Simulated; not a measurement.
Results of PBEsol+SOC (PAW) for body-centred tetragonal In.

Run with plane-wave cutoff 520 eV, 24×24×24 k mesh, Fermi–Dirac smearing 0.05 eV, PAW data made under PBE.

Equation-of-state points:

| V (Å³/atom) | E − E_lowest (meV/atom) |
|---|---|
| 24.486 | 6.25 |
| 24.996 | 1.50 |
| 25.506 | 0.00 |
| 26.016 | 1.37 |
| 26.527 | 5.29 |

Task: What bulk modulus B0 and pressure derivative B′ does a third-order Birch–Murnaghan fit give?

Result: V0 = 25.507 Å³/atom, B0 = 45.1 GPa, B′ = 5.1 (fit to the energies at full precision).

Shape and atoms are relaxed at each volume.

Measured, for comparison: bulk modulus 44.7 GPa, equilibrium volume per atom 25.70 Å³/atom (copied from a table, unchecked, extrapolated to 0 K and zero-point effects removed; as tabulated in Lejaeghere et al. (2013), arXiv:1204.2733). Computed less measured: bulk modulus not scored (unchecked), equilibrium volume per atom not scored (unchecked).

The computed numbers hold no vibrational or temperature effects.

It cost about 25 core-minutes (a rough figure) of CPU time.
